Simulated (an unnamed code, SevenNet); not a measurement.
## Lattice parameter c of 1T (CdI2-type) PtS2: levels of theory against measurement

Reference value: 5.036 Å (measured, temperature not stated, zero-point anharmonic expansion removed (computed with revB86b-DF2); no thermal correction; as tabulated in Björkman (2014), arXiv:1406.2436).

```csv
level (code),value (Å),difference (%)
SevenNet-0,5.777,+14.7
LDA (unnamed code),4.534,-9.97
PBE (unnamed code),6.474,+29
PBE+SOC (unnamed code),6.478,+29
PBE-D3(BJ) (unnamed code),4.657,-7.53
r²SCAN (unnamed code),5.618,+11.6
PBE0 (unnamed code),6.441,+28
```

The reference's temperature isn't stated, so close values are not ranked against it. Off by more than 1.75 %, or 2.45 % on the side where a correction would as a rule narrow the miss (bounds picked here): PBE+SOC (+29 %), PBE (+29 %), PBE0 (+28 %), SevenNet-0 (+14.7 %), r²SCAN (+11.6 %), LDA (-9.97 %), PBE-D3(BJ) (-7.53 %).

Zero-point expansion is removed from the measured value but thermal expansion isn't, so the latter enters the comparison.  Density-functional levels without +SOC have no spin–orbit coupling. SevenNet-0: it was trained on PBE and PBE+U data, and its c lies between those of r²SCAN and PBE. LDA: LDA has no dispersion term either, though it tends to give short spacings of layers, chains or molecules. LDA: the gap of the solid is closed in this run. PBE, PBE+SOC, r²SCAN, PBE0: for a layered or molecular solid the relaxed cell lies over 5 % above the published volume, where the minimum can be shallow. PBE, PBE+SOC, r²SCAN, PBE0: the cell comes from a level without a dispersion term, which matters for the spacing of layers, chains or molecules. Cutoffs and k meshes differ between the levels. The unnamed code's density-functional and Hartree–Fock values are scalar-relativistic unless marked +SOC, with PAW data made under PBE.

Machine-learned potentials (SevenNet-0) are trained on DFT data: a solid inside that data is no test of them.

Differences are worked out from the printed values.

The unnamed code is a first-principles code.
